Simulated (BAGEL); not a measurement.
# SO2 (sulfur dioxide): HF/def2-TZVPP (density fitting with cc-pvqz-jkfit)

Aim: the vertical ionisation energy of SO2 (sulfur dioxide) at HF/def2-TZVPP (density fitting with cc-pvqz-jkfit), from 2 runs. 

The results are computed with BAGEL 1.2.2.

4 further runs of the same task are left out: 3 that didn't finish, 1 set aside as unsound or not needed.

**Experimental background.**

NIST CCCBDB quotes, for the gas: vertical ionisation energy 12.5 eV; dipole moment 1.63 D.

How close the calculation comes is told below.

### Step 1. The system as given

SO2: 3 atoms, total charge 0, spin state singlet. As SMILES, `O=S=O`. Geometry: relaxed at PBE0-D4/def2-TZVP.

Bond lengths: O1–S2 1.431 Å, S2–O3 1.431 Å. Angles: O1–S2–O3 118.9°.

### Step 2. The energy at HF/def2-TZVPP (density fitting with cc-pvqz-jkfit)

hf.json

```json
{ "bagel" : [

{
  "title" : "molecule",
  "basis" : "tzvpp",
  "df_basis" : "cc-pvqz-jkfit",
  "angstrom" : "true",
  "geometry" : [
    { "atom" : "O", "xyz" : [      -0.974420,       0.645900,      -0.459510 ] },
    { "atom" : "S", "xyz" : [       0.269520,       0.357380,       0.186790 ] },
    { "atom" : "O", "xyz" : [       0.704900,      -1.003280,       0.272720 ] }
  ]
},

{
  "title" : "hf"
},

{
  "title" : "print",
  "file" : "orbitals.molden",
  "orbitals" : "true"
}

]}
```

Launch:

```bash
$ BAGEL_NUM_THREADS=1 BAGEL hf.json > hf.out
```

Output:

```text
* using 1 threads per process

  ===============================================================
  ===============================================================

  *** Geometry ***

  { "atom" : "O", "xyz" : [     -1.841387,      1.220574,     -0.868348 ] },
  { "atom" : "S", "xyz" : [      0.509319,      0.675350,      0.352982 ] },
  { "atom" : "O", "xyz" : [      1.332068,     -1.895924,      0.515366 ] },

  Number of auxiliary basis functions:      360

  Since a DF basis is specified, we compute 2- and 3-index integrals:
    o Being stored without compression. Storage requirement is 0.031 GB

  Number of basis functions:      104
  Number of electrons      :       32

    * METHOD: MOLECULE                             0.15

  *** RHF ***

  === Nuclear Repulsion ===
   108.3938218340

      * DIIS with orbital gradients will be used.

  === RHF iteration (tzvpp) ===
      0       -546.98514606          0.02933516           0.05
      1       -547.08475662          0.02545225           0.04
      2       -547.30124117          0.00135723           0.04
      3       -547.30263141          0.00037603           0.04
      4       -547.30275805          0.00012465           0.04
      5       -547.30277653          0.00004261           0.04
      6       -547.30277876          0.00001139           0.04
      7       -547.30277889          0.00000266           0.04
      8       -547.30277890          0.00000154           0.04
      9       -547.30277890          0.00000030           0.04
     10       -547.30277890          0.00000008           0.04
     11       -547.30277890          0.00000003           0.04
     12       -547.30277890          0.00000001           0.04
     13       -547.30277890          0.00000001           0.04
    * SCF iteration converged.

    * Permanent dipole moment:
           (   -0.460835,    -0.611062,    -0.319380) a.u.

    * METHOD: HF                                   0.72

    * METHOD: PRINT                                0.03

  ===============================================================
```

Wall time 1 s (1 thread of Arm Neoverse V1, shared host).

### Step 3. The doublet cation at the same level

input.json

```json
{ "bagel": [

{
  "title": "molecule",
  "basis": "tzvpp",
  "df_basis": "cc-pvqz-jkfit",
  "angstrom": "true",
  "geometry": [
    { "atom": "O", "xyz": [      -0.974420,       0.645900,      -0.459510 ] },
    { "atom": "S", "xyz": [       0.269520,       0.357380,       0.186790 ] },
    { "atom": "O", "xyz": [       0.704900,      -1.003280,       0.272720 ] }
  ]
},

{ "title": "uhf", "charge": 1, "nopen": 1 },

{ "title": "print", "file": "orbitals.molden", "orbitals": "true" }

]}
```

Launch:

```bash
$ BAGEL_NUM_THREADS=1 BAGEL input.json > input.out
```

Output:

```text
* using 1 threads per process

  ===============================================================
  ===============================================================

  *** Geometry ***

  { "atom" : "O", "xyz" : [     -1.841387,      1.220574,     -0.868348 ] },
  { "atom" : "S", "xyz" : [      0.509319,      0.675350,      0.352982 ] },
  { "atom" : "O", "xyz" : [      1.332068,     -1.895924,      0.515366 ] },

  Number of auxiliary basis functions:      360

  Since a DF basis is specified, we compute 2- and 3-index integrals:
    o Being stored without compression. Storage requirement is 0.031 GB

  Number of basis functions:      104
  Number of electrons      :       32

    * METHOD: MOLECULE                             0.15

  *** Open-shell HF ***

  === Nuclear Repulsion ===
   108.3938218340

      * DIIS with orbital gradients will be used.

  === UHF iteration (tzvpp) ===
      0       -546.50887966          0.05887752           0.09
      1       -546.56272749          0.05863613           0.09
      2       -546.62199485          0.05195131           0.09
      3       -546.85582888          0.00174110           0.09
      4       -546.85835923          0.00098067           0.09
      5       -546.85954772          0.00072165           0.09
      6       -546.86055218          0.00046511           0.09
      7       -546.86111506          0.00016056           0.09
      8       -546.86118056          0.00005212           0.09
      9       -546.86119190          0.00001866           0.09
     10       -546.86119643          0.00000837           0.09
     11       -546.86119803          0.00000637           0.09
     12       -546.86119914          0.00000321           0.09
     13       -546.86120021          0.00000231           0.09
     14       -546.86120079          0.00000177           0.09
     15       -546.86120108          0.00000096           0.09
     16       -546.86120114          0.00000031           0.09
     17       -546.86120114          0.00000017           0.09
     18       -546.86120114          0.00000015           0.09
     19       -546.86120114          0.00000013           0.09
     20       -546.86120114          0.00000012           0.09
     21       -546.86120114          0.00000012           0.09
     22       -546.86120114          0.00000013           0.09
     23       -546.86120114          0.00000011           0.09
     24       -546.86120114          0.00000006           0.09
     25       -546.86120114          0.00000004           0.09
     26       -546.86120114          0.00000003           0.09
     27       -546.86120114          0.00000002           0.09
     28       -546.86120114          0.00000002           0.09
     29       -546.86120114          0.00000002           0.09
     30       -546.86120114          0.00000001           0.09
     31       -546.86120114          0.00000001           0.09
    * SCF iteration converged.

    * S^2 (UHF) is 0.8270

    * Permanent dipole moment:
           (   -0.449673,    -0.596260,    -0.311645) a.u.

    * METHOD: UHF                                  3.06

    * METHOD: PRINT                                0.03

  ===============================================================
```

Run time: 3.6 s. Hardware: 1 thread of Arm Neoverse V1, shared host.

### Step 4. Results

At HF/def2-TZVPP (density fitting with cc-pvqz-jkfit):

| quantity | value |
| --- | --- |
| singlet SO2: total energy | -547.30278 Eh |
| singlet SO2: dipole moment | 2.11 D |
| singlet SO2: HOMO energy | -13.48 eV |
| singlet SO2: LUMO energy | 0.42 eV |
| singlet SO2: HOMO–LUMO gap | 13.91 eV |
| doublet cation: total energy | -546.86120 Eh |
| doublet cation: ⟨S²⟩ | 0.827 |
| vertical ionisation energy (to the doublet cation) | 12.016 eV |

What this shows: The vertical ionisation energy comes to 12.02 eV (277 kcal/mol). −ε(HOMO) before ionisation, 13.48 eV, is 1.47 eV above this ionisation energy. The measured vertical value is 12.50 eV (NIST CCCBDB): this level is 0.48 eV (4 %) too low. At HF/def2-TZVPP: Experiment gives 1.63 D for the dipole moment (NIST CCCBDB), so the computed value is 0.48 D (29 %) too high.
